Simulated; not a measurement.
# AlP+ (quartet): one geometry, many settings

What do other methods and options give for AlP+ (quartet) at this geometry, and how long do they take?

Method: the settings change from run to run; program: unnamed code, Gaussian basis.

11 further runs of the same task are left out: 5 for a known fault of the program, 2 that didn't finish, 4 set aside as unsound or not needed. Runs told in other sessions of the task aren't counted.

### Step 1. The geometry

The geometry is a PBE0/def2-TZVP stationary point (not a proven minimum) of the parent state, kept for this charge and spin.

2 atoms, charge 1, spin multiplicity 4.

Atoms are counted from 1 here; the program's logs count them from 0.

Bond lengths: Al1–P2 2.381 Å.

### Step 2. CCSD on ROHF/STO-3G

Input file in.yaml:

```yaml
crystal:
  periodic: [false, false, false]
  atoms:
    - {symbol: Al, position_ang: [0.000000, 0.000000, 0.000000]}
    - {symbol: P, position_ang: [0.000000, 0.000000, 2.380600]}
basis:
  gaussian: {orbitals: STO-3G, point_charges: [{charge: 1.00, position_ang: [2.632, -0.165, -0.772]}]}
total_charge: 1
magnetization: {spin_polarized: false, initial_magnetization: 3}
correlation: {method: ccsd, electrons: outside_noble_gas}
```

On the command line:

```console
dft run in.yaml --threads 1 --pin off --events-out ev --progress --plain --max-ram 2393MiB
```

The program printed:

```text
Functional definition: HF
  name "HF"
  cite "Fock, Z. Phys. 61, 126 (1930) doi:10.1007/BF01340294"
  parent pbe
  exchange = exact_x
  correlation = 0
184 factors; integrals over basis functions are off by at most 5.5e-5 eV
mean field evaluation 1: about -15661.8095 eV, gradient 8.0e0 eV
mean field evaluation 2: about -15661.8148 eV, gradient 8.0e0 eV
mean field evaluation 4: about -15662.7655 eV, gradient 1.2e0 eV
mean field evaluation 8: about -15662.8469 eV, gradient 1.5e-3 eV
mean field -15662.84694490 eV, -575.5990085663 hartree, gradient 1.4e-6 eV, S^2 3.750000; 0 other end points of the search recorded, 0 dependent functions left out
mean field evaluation 16: about -15661.6782 eV, gradient 8.8e0 eV
mean field evaluation 32: about -15656.4865 eV, gradient 1.7e-4 eV
10 core orbitals not correlated: weight in the atoms' cores, before any rotation towards them, 1.000 or more for the frozen orbitals, at most 0.000 for the correlated occupied ones
reference -15662.84694490 eV, -575.5990085663 hartree; 5, 2 occupied and 3, 6 virtual orbitals, 184 factors
second order -0.70265024 eV of doubles, -0.03731166 eV of singles
cycle   1  -1.01594474 eV  change   -2.7e-1 eV  update   6.5e-2
cycle   2  -1.21886141 eV  change   -2.0e-1 eV  update   3.2e-2
cycle   3  -1.22953497 eV  change   -1.1e-2 eV  update   1.1e-2
cycle   4  -1.23676203 eV  change   -7.2e-3 eV  update   5.9e-3
cycle   5  -1.24089605 eV  change   -4.1e-3 eV  update   2.3e-3
cycle   6  -1.23948034 eV  change    1.4e-3 eV  update   5.8e-4
cycle   7  -1.24029814 eV  change   -8.2e-4 eV  update   2.0e-4
cycle   8  -1.23998227 eV  change    3.2e-4 eV  update   7.5e-5
cycle   9  -1.24005990 eV  change   -7.8e-5 eV  update   2.2e-5
cycle  10  -1.24004729 eV  change    1.3e-5 eV  update   1.1e-5
cycle  11  -1.24004924 eV  change   -1.9e-6 eV  update   4.4e-6
Total energy: -15664.08699414 eV, -575.6445795352 hartree
```

Run time: 0.18 s. Hardware: 1 thread of Arm Neoverse V1, shared host.

From the report: correlation -1.2400 eV; T1 0.030; largest double amplitude 0.10.

### Step 3. MRCISD+Q(relaxed)(7,5)/6-31G

Input file in.yaml:

```yaml
crystal:
  periodic: [false, false, false]
  atoms:
    - {symbol: Al, position_ang: [0.000000, 0.000000, 0.000000]}
    - {symbol: P, position_ang: [0.000000, 0.000000, 2.380600]}
basis:
  gaussian: {orbitals: 6-31G}
total_charge: 1
magnetization: {spin_polarized: false, initial_magnetization: 3}
correlation: {method: fic_mrcisd_q_relaxed, electrons: outside_noble_gas, active_space: {window: {electrons: 7, orbitals: 5}, states: [{multiplicity: 4, weights: [0.5, 1, 1, 1]}], root: 0}}
scf: {lower_state_search: full}
```

Same command.

The program printed:

```text
Functional definition: HF
  name "HF"
  cite "Fock, Z. Phys. 61, 126 (1930) doi:10.1007/BF01340294"
  parent pbe
  exchange = exact_x
  correlation = 0
494 factors; integrals over basis functions are off by at most 1.2e-7 eV
mean field evaluation 1: about -15844.6930 eV, gradient 8.5e0 eV
mean field evaluation 2: about -15844.6970 eV, gradient 8.5e0 eV
mean field evaluation 4: about -15845.4787 eV, gradient 1.1e0 eV
mean field evaluation 8: about -15845.5293 eV, gradient 2.6e-1 eV
mean field evaluation 16: about -15845.5381 eV, gradient 2.1e-6 eV
mean field evaluation 32: about -15805.3370 eV, gradient 3.5e1 eV
mean field evaluation 64: about -15845.5381 eV, gradient 1.2e-6 eV
mean field evaluation 96: about -15845.5381 eV, gradient 7.0e-5 eV
mean field evaluation 128: about -15845.5361 eV, gradient 2.2e-1 eV
mean field -15845.53806932 eV, -582.3127835559 hartree, gradient 2.1e-6 eV, S^2 3.750000; 6 other end points of the search recorded, 0 dependent functions left out
reference -15845.53806932 eV, -582.3127835559 hartree; 15, 12 occupied and 11, 14 virtual orbitals, 494 factors
state -15845.20893935 eV, -582.3006882526 hartree
state -15841.96736685 eV, -582.1815626604 hartree
state -15841.96736685 eV, -582.1815626604 hartree
state -15841.04664581 eV, -582.1477267864 hartree
contracted CI cycle   1: correlation 0.00000000 eV, 0.0000000000 hartree, residual 7.31e0 eV
contracted CI cycle   2: correlation -1.76335501 eV, -0.0648021015 hartree, residual 2.06e0 eV
contracted CI cycle   3: correlation -1.95171756 eV, -0.0717242975 hartree, residual 1.06e0 eV
contracted CI cycle   4: correlation -2.00107139 eV, -0.0735380171 hartree, residual 4.23e-1 eV
contracted CI cycle   5: correlation -2.00964487 eV, -0.0738530869 hartree, residual 1.44e-1 eV
contracted CI cycle   6: correlation -2.01070198 eV, -0.0738919350 hartree, residual 5.31e-2 eV
contracted CI cycle   7: correlation -2.01084479 eV, -0.0738971830 hartree, residual 1.83e-2 eV
contracted CI cycle   8: correlation -2.01086069 eV, -0.0738977672 hartree, residual 5.48e-3 eV
contracted CI cycle   9: correlation -2.01086205 eV, -0.0738978173 hartree, residual 1.90e-3 eV
contracted CI cycle  10: correlation -2.01086219 eV, -0.0738978225 hartree, residual 8.04e-4 eV
contracted CI cycle  11: correlation -2.01086222 eV, -0.0738978235 hartree, residual 2.56e-4 eV
state -15845.20893935 eV, -582.3006882526 hartree; corrected -15847.42079777 eV, -582.3819725505 hartree
contracted CI cycle   1: correlation 0.00000000 eV, 0.0000000000 hartree, residual 6.72e0 eV
contracted CI cycle   2: correlation -1.73300277 eV, -0.0636866771 hartree, residual 1.75e0 eV
contracted CI cycle   3: correlation -1.93828351 eV, -0.0712306051 hartree, residual 1.01e0 eV
contracted CI cycle   4: correlation -2.01618547 eV, -0.0740934496 hartree, residual 5.99e-1 eV
contracted CI cycle   5: correlation -2.04209452 eV, -0.0750455896 hartree, residual 3.12e-1 eV
contracted CI cycle   6: correlation -2.04813174 eV, -0.0752674532 hartree, residual 1.41e-1 eV
contracted CI cycle   7: correlation -2.04924523 eV, -0.0753083731 hartree, residual 7.13e-2 eV
contracted CI cycle   8: correlation -2.04947754 eV, -0.0753169105 hartree, residual 2.35e-2 eV
contracted CI cycle   9: correlation -2.04950158 eV, -0.0753177940 hartree, residual 7.16e-3 eV
contracted CI cycle  10: correlation -2.04950406 eV, -0.0753178851 hartree, residual 2.39e-3 eV
contracted CI cycle  11: correlation -2.04950440 eV, -0.0753178976 hartree, residual 9.45e-4 eV
contracted CI cycle  12: correlation -2.04950445 eV, -0.0753178993 hartree, residual 3.34e-4 eV
contracted CI cycle   1: correlation 0.00000000 eV, 0.0000000000 hartree, residual 6.72e0 eV
contracted CI cycle   2: correlation -1.73300277 eV, -0.0636866771 hartree, residual 1.75e0 eV
contracted CI cycle   3: correlation -1.93828351 eV, -0.0712306051 hartree, residual 1.01e0 eV
contracted CI cycle   4: correlation -2.01618547 eV, -0.0740934496 hartree, residual 5.99e-1 eV
contracted CI cycle   5: correlation -2.04209452 eV, -0.0750455896 hartree, residual 3.12e-1 eV
contracted CI cycle   6: correlation -2.04813174 eV, -0.0752674532 hartree, residual 1.41e-1 eV
contracted CI cycle   7: correlation -2.04924523 eV, -0.0753083731 hartree, residual 7.13e-2 eV
contracted CI cycle   8: correlation -2.04947754 eV, -0.0753169105 hartree, residual 2.35e-2 eV
contracted CI cycle   9: correlation -2.04950158 eV, -0.0753177940 hartree, residual 7.16e-3 eV
contracted CI cycle  10: correlation -2.04950406 eV, -0.0753178851 hartree, residual 2.39e-3 eV
contracted CI cycle  11: correlation -2.04950440 eV, -0.0753178976 hartree, residual 9.45e-4 eV
contracted CI cycle  12: correlation -2.04950445 eV, -0.0753178993 hartree, residual 3.34e-4 eV
state -15841.96736685 eV, -582.1815626604 hartree; corrected -15844.75723172 eV, -582.2840883034 hartree
state -15841.96736685 eV, -582.1815626604 hartree; corrected -15844.75723172 eV, -582.2840883034 hartree
contracted CI cycle   1: correlation 0.00000000 eV, 0.0000000000 hartree, residual 7.73e0 eV
contracted CI cycle   2: correlation -2.33279106 eV, -0.0857284903 hartree, residual 2.63e0 eV
contracted CI cycle   3: correlation -2.31771263 eV, -0.0851743681 hartree, residual 2.02e0 eV
contracted CI cycle   4: correlation -2.40585488 eV, -0.0884135360 hartree, residual 2.50e0 eV
contracted CI cycle   5: correlation -2.50651214 eV, -0.0921126221 hartree, residual 4.68e-1 eV
contracted CI cycle   6: correlation -2.51391516 eV, -0.0923846782 hartree, residual 2.23e-1 eV
contracted CI cycle   7: correlation -2.53098235 eV, -0.0930118858 hartree, residual 1.52e0 eV
contracted CI cycle   8: correlation -2.51546690 eV, -0.0924417033 hartree, residual 3.38e-1 eV
contracted CI cycle   9: correlation -2.51681875 eV, -0.0924913832 hartree, residual 5.57e-2 eV
contracted CI cycle  10: correlation -2.51689627 eV, -0.0924942318 hartree, residual 4.27e-2 eV
contracted CI cycle  11: correlation -2.51740840 eV, -0.0925130525 hartree, residual 3.79e-1 eV
contracted CI cycle  12: correlation -2.51693485 eV, -0.0924956497 hartree, residual 2.86e-2 eV
contracted CI cycle  13: correlation -2.51694569 eV, -0.0924960481 hartree, residual 7.17e-3 eV
contracted CI cycle  14: correlation -2.51694926 eV, -0.0924961791 hartree, residual 2.27e-2 eV
contracted CI cycle  15: correlation -2.51697327 eV, -0.0924970615 hartree, residual 1.43e-1 eV
contracted CI cycle  16: correlation -2.51694820 eV, -0.0924961402 hartree, residual 2.60e-3 eV
contracted CI cycle  17: correlation -2.51694836 eV, -0.0924961460 hartree, residual 9.18e-4 eV
contracted CI cycle  18: correlation -2.51694825 eV, -0.0924961421 hartree, residual 4.32e-3 eV
contracted CI cycle  19: correlation -2.51694832 eV, -0.0924961446 hartree, residual 3.95e-3 eV
contracted CI cycle  20: correlation -2.51694843 eV, -0.0924961489 hartree, residual 4.04e-4 eV
contracted CI cycle  21: correlation -2.51694844 eV, -0.0924961490 hartree, residual 2.04e-4 eV
contracted CI cycle  22: correlation -2.51694846 eV, -0.0924961497 hartree, residual 1.95e-3 eV
contracted CI cycle  23: correlation -2.51694844 eV, -0.0924961491 hartree, residual 4.96e-4 eV
contracted CI cycle  24: correlation -2.51694844 eV, -0.0924961491 hartree, residual 6.15e-5 eV
contracted CI cycle  25: correlation -2.51694844 eV, -0.0924961492 hartree, residual 5.80e-5 eV
contracted CI cycle  26: correlation -2.51694844 eV, -0.0924961492 hartree, residual 6.48e-5 eV
contracted CI cycle  27: correlation -2.51694844 eV, -0.0924961492 hartree, residual 4.40e-5 eV
contracted CI cycle  28: correlation -2.51694844 eV, -0.0924961492 hartree, residual 1.07e-5 eV
state -15841.04664581 eV, -582.1477267864 hartree; corrected -15844.07322765 eV, -582.2589516176 hartree
Total energy: -15847.42079777 eV, -582.3819725505 hartree
```

Run time: 1.3 s. Hardware: 1 thread of Arm Neoverse V1, shared host.

From the report: 3 determinants; active occupations (of the averaged states) 2.00, 1.29, 1.29, 1.29, 1.15.

### Step 4. BCCD/def2-mTZVP

Input file in.yaml:

```yaml
crystal:
  periodic: [false, false, false]
  atoms:
    - {symbol: Al, position_ang: [0.000000, 0.000000, 0.000000]}
    - {symbol: P, position_ang: [0.000000, 0.000000, 2.380600]}
basis:
  gaussian: {orbitals: def2-mTZVP, point_charges: [{charge: 1.00, position_ang: [3.717, -0.818, -0.834]}]}
total_charge: 1
magnetization: {spin_polarized: true, initial_magnetization: 3}
hamiltonian: {xc: {name: B3LYP}}
correlation: {method: bccd, electrons: outside_noble_gas, diis_vectors: 1}
output: {forces: true}
```

Same command.

The program printed:

```text
Functional definition: B3LYP
  name "B3LYP"
  cite "Stephens, Devlin, Chabalowski & Frisch, J. Phys. Chem. 98, 11623 (1994) doi:10.1021/j100096a001"
  cite "Becke, Phys. Rev. A 38, 3098 (1988) doi:10.1103/PhysRevA.38.3098"
  cite "Lee, Yang & Parr, Phys. Rev. B 37, 785 (1988) doi:10.1103/PhysRevB.37.785"
  cite "Vosko, Wilk & Nusair, Can. J. Phys. 58, 1200 (1980) doi:10.1139/p80-159"
  parameter a0 = 0.2
  parameter ax = 0.72
  parameter ac = 0.81
  exchange = (1 - a0 - ax)*slater_x + ax*b88_x + a0*exact_x
  correlation = (1 - ac)*vwn_rpa_c + ac*lyp_c
365 factors; integrals over basis functions are off by at most 8.8e-4 eV
mean field evaluation 1: about -15870.6040 eV, gradient 1.7e1 eV
mean field evaluation 2: about -15870.6249 eV, gradient 1.7e1 eV
mean field evaluation 4: about -15873.3362 eV, gradient 3.2e0 eV
mean field evaluation 8: about -15873.4556 eV, gradient 7.3e-2 eV
mean field evaluation 16: about -15873.4558 eV, gradient 5.9e-5 eV
mean field -15873.45581467 eV, -583.3387417743 hartree, gradient 3.2e-6 eV, S^2 3.756229; 0 other end points of the search recorded, 0 dependent functions left out
10 core orbitals not correlated: weight in the atoms' cores, before any rotation towards them, 1.000 or more for the frozen orbitals, at most 0.000 for the correlated occupied ones
reference -15843.38896381 eV, -582.2338053854 hartree; 5, 2 occupied and 29, 32 virtual orbitals, 365 factors
second order -2.78236107 eV of doubles, -0.16057093 eV of singles
cycle   1  -3.35397577 eV  change   -4.1e-1 eV  update   6.7e-2
cycle   2  -3.53152328 eV  change   -1.8e-1 eV  update   2.8e-2
cycle   3  -3.56220540 eV  change   -3.1e-2 eV  update   1.3e-2
cycle   4  -3.57200110 eV  change   -9.8e-3 eV  update   7.1e-3
cycle   5  -3.57352950 eV  change   -1.5e-3 eV  update   4.8e-3
cycle   6  -3.57560110 eV  change   -2.1e-3 eV  update   3.0e-3
cycle   7  -3.57607386 eV  change   -4.7e-4 eV  update   2.0e-3
cycle   8  -3.57651737 eV  change   -4.4e-4 eV  update   1.2e-3
cycle   9  -3.57652605 eV  change   -8.7e-6 eV  update   7.9e-4
cycle  10  -3.57663595 eV  change   -1.1e-4 eV  update   5.2e-4
cycle  11  -3.57665165 eV  change   -1.6e-5 eV  update   3.6e-4
cycle  12  -3.57670647 eV  change   -5.5e-5 eV  update   2.2e-4
cycle  13  -3.57671323 eV  change   -6.8e-6 eV  update   1.4e-4
cycle  14  -3.57673369 eV  change   -2.0e-5 eV  update   8.8e-5
cycle  15  -3.57673698 eV  change   -3.3e-6 eV  update   6.1e-5
cycle  16  -3.57674599 eV  change   -9.0e-6 eV  update   4.0e-5
cycle  17  -3.57674788 eV  change   -1.9e-6 eV  update   2.6e-5
cycle  18  -3.57675165 eV  change   -3.8e-6 eV  update   1.6e-5
cycle  19  -3.57675203 eV  change   -3.7e-7 eV  update   1.0e-5
cycle  20  -3.57675344 eV  change   -1.4e-6 eV  update   6.7e-6
cycle  21  -3.57675370 eV  change   -2.7e-7 eV  update   4.7e-6
cycle  22  -3.57675435 eV  change   -6.5e-7 eV  update   2.9e-6
cycle  23  -3.57675453 eV  change   -1.7e-7 eV  update   1.9e-6
cycle  24  -3.57675485 eV  change   -3.2e-7 eV  update   1.2e-6
the calculation of the forces begins
Total energy: -15846.96571866 eV, -582.3652487015 hartree
Atom 0 at     0.000000     0.000000     0.000000 Å, force    -0.466490     0.102660    -0.936573 eV/Å
Atom 1 at     0.000000     0.000000     2.380600 Å, force    -0.153211     0.033717     1.173744 eV/Å
Dipole moment:    -0.273944     0.060287    -0.380019 e Å
```

Wall time 3.6 s (1 thread of Arm Neoverse V1, shared host).

From the report: ⟨S²⟩ of the determinant 3.756 (pure quartet: 3.75); correlation -3.5768 eV; largest double amplitude 0.07.

### Step 5. CCSD/6-31++G**

Input file in.yaml:

```yaml
crystal:
  periodic: [false, false, false]
  atoms:
    - {symbol: Al, position_ang: [0.000000, 0.000000, 0.000000]}
    - {symbol: P, position_ang: [0.000000, 0.000000, 2.380600]}
basis:
  gaussian: {orbitals: "6-31++G**"}
total_charge: 1
magnetization: {spin_polarized: false, initial_magnetization: 3}
hamiltonian: {xc: {name: PBE0}}
correlation: {method: ccsd, electrons: outside_noble_gas}
```

Launched as before.

The program printed:

```text
Functional definition: PBE0
  name "PBE0"
  cite "Adamo & Barone, J. Chem. Phys. 110, 6158 (1999) doi:10.1063/1.478522"
  cite "Perdew, Burke & Ernzerhof, Phys. Rev. Lett. 77, 3865 (1996) doi:10.1103/PhysRevLett.77.3865"
  parent pbe
  parameter a = 0.25
  parameter kappa = 0.804
  parameter beta = 0.06672455060314922
  exchange = (1 - a)*pbe_x(kappa = kappa, mu = beta*pi^2/3) + a*exact_x
  correlation = pbe_c(beta = beta)
375 factors; integrals over basis functions are off by at most 9.7e-4 eV
mean field evaluation 1: about -15865.5090 eV, gradient 1.9e1 eV
mean field evaluation 2: about -15865.5499 eV, gradient 1.8e1 eV
mean field evaluation 4: about -15867.9053 eV, gradient 5.2e0 eV
mean field evaluation 8: about -15868.1851 eV, gradient 1.2e-1 eV
mean field evaluation 16: about -15868.1858 eV, gradient 6.8e-6 eV
mean field -15868.18577860 eV, -583.1450715209 hartree, gradient 7.5e-6 eV, S^2 3.750000; 0 other end points of the search recorded, 0 dependent functions left out
mean field evaluation 32: about -15846.2689 eV, gradient 2.5e-4 eV
10 core orbitals not correlated: weight in the atoms' cores, before any rotation towards them, 1.000 or more for the frozen orbitals, at most 0.000 for the correlated occupied ones
reference -15845.86248933 eV, -582.3247057714 hartree; 5, 2 occupied and 31, 34 virtual orbitals, 375 factors
second order -2.81552773 eV of doubles, -0.17613228 eV of singles
cycle   1  -3.42313703 eV  change   -4.3e-1 eV  update   6.6e-2
cycle   2  -3.59530300 eV  change   -1.7e-1 eV  update   2.7e-2
cycle   3  -3.62703793 eV  change   -3.2e-2 eV  update   1.2e-2
cycle   4  -3.63049500 eV  change   -3.5e-3 eV  update   6.0e-3
cycle   5  -3.63276360 eV  change   -2.3e-3 eV  update   2.8e-3
cycle   6  -3.63288994 eV  change   -1.3e-4 eV  update   1.0e-3
cycle   7  -3.63329816 eV  change   -4.1e-4 eV  update   3.9e-4
cycle   8  -3.63340616 eV  change   -1.1e-4 eV  update   1.5e-4
cycle   9  -3.63338082 eV  change    2.5e-5 eV  update   5.4e-5
cycle  10  -3.63340260 eV  change   -2.2e-5 eV  update   1.9e-5
cycle  11  -3.63340060 eV  change    2.0e-6 eV  update   6.6e-6
Total energy: -15849.49588992 eV, -582.4582307805 hartree
```

Run time: 1.8 s. Hardware: 1 thread of Arm Neoverse V1, shared host.

From the report: correlation -3.6334 eV; T1 0.029; largest double amplitude 0.07. The orbitals are Kohn-Sham ones, so correlation energy and T1 don't compare with those on Hartree-Fock orbitals.

### Step 6. CCSD(T) on ROHF/6-31G

Input file in.yaml:

```yaml
crystal:
  periodic: [false, false, false]
  atoms:
    - {symbol: Al, position_ang: [0.000000, 0.000000, 0.000000]}
    - {symbol: P, position_ang: [0.000000, 0.000000, 2.380600]}
basis:
  gaussian: {orbitals: 6-31G}
total_charge: 1
magnetization: {spin_polarized: false, initial_magnetization: 3}
correlation: {method: ccsd_t, electrons: outside_noble_gas}
```

Same command.

The program printed:

```text
Functional definition: HF
  name "HF"
  cite "Fock, Z. Phys. 61, 126 (1930) doi:10.1007/BF01340294"
  parent pbe
  exchange = exact_x
  correlation = 0
278 factors; integrals over basis functions are off by at most 1.1e-4 eV
mean field evaluation 1: about -15844.6931 eV, gradient 8.5e0 eV
mean field evaluation 2: about -15844.6970 eV, gradient 8.5e0 eV
mean field evaluation 4: about -15845.4788 eV, gradient 1.1e0 eV
mean field evaluation 8: about -15845.5293 eV, gradient 2.6e-1 eV
mean field evaluation 16: about -15845.5380 eV, gradient 2.1e-6 eV
mean field evaluation 32: about -15842.1632 eV, gradient 9.0e-2 eV
mean field evaluation 64: about -15841.3349 eV, gradient 2.1e-3 eV
mean field evaluation 96: about -15842.1223 eV, gradient 1.1e0 eV
mean field -15845.53802193 eV, -582.3127818145 hartree, gradient 2.1e-6 eV, S^2 3.750000; 1 other end points of the search recorded, 0 dependent functions left out
mean field evaluation 128: about -15845.7484 eV, gradient 1.5e-4 eV
mean field evaluation 160: about -15838.6773 eV, gradient 9.2e0 eV
determinant -15845.53802193 eV, -582.3127818145 hartree, with singles and doubles -15847.35998084 eV, -582.3797375697 hartree
determinant -15842.16356662 eV, -582.1887728690 hartree, with singles and doubles -15844.03332013 eV, -582.2574850434 hartree
10 core orbitals not correlated: weight in the atoms' cores, before any rotation towards them, 1.000 or more for the frozen orbitals, at most 0.000 for the correlated occupied ones
reference -15845.53802193 eV, -582.3127818145 hartree; 5, 2 occupied and 11, 14 virtual orbitals, 278 factors
second order -1.14208688 eV of doubles, -0.08306337 eV of singles
cycle   1  -1.82113048 eV  change    8.3e-4 eV  update   7.7e-4
cycle   2  -1.82038715 eV  change    7.4e-4 eV  update   4.5e-4
cycle   3  -1.82040892 eV  change   -2.2e-5 eV  update   1.1e-4
cycle   4  -1.82044811 eV  change   -3.9e-5 eV  update   5.6e-5
cycle   5  -1.82048681 eV  change   -3.9e-5 eV  update   2.3e-5
cycle   6  -1.82050543 eV  change   -1.9e-5 eV  update   7.9e-6
cycle   7  -1.82050623 eV  change   -7.9e-7 eV  update   2.3e-6
perturbative correction -0.02838814 eV, -0.0010432450 hartree
Total energy: -15847.38691630 eV, -582.3807274293 hartree
```

It took 0.66 s on 1 thread of Arm Neoverse V1, shared host.

From the report: correlation -1.8489 eV; T1 0.038; largest double amplitude 0.09.

[end of part 1 of 2]
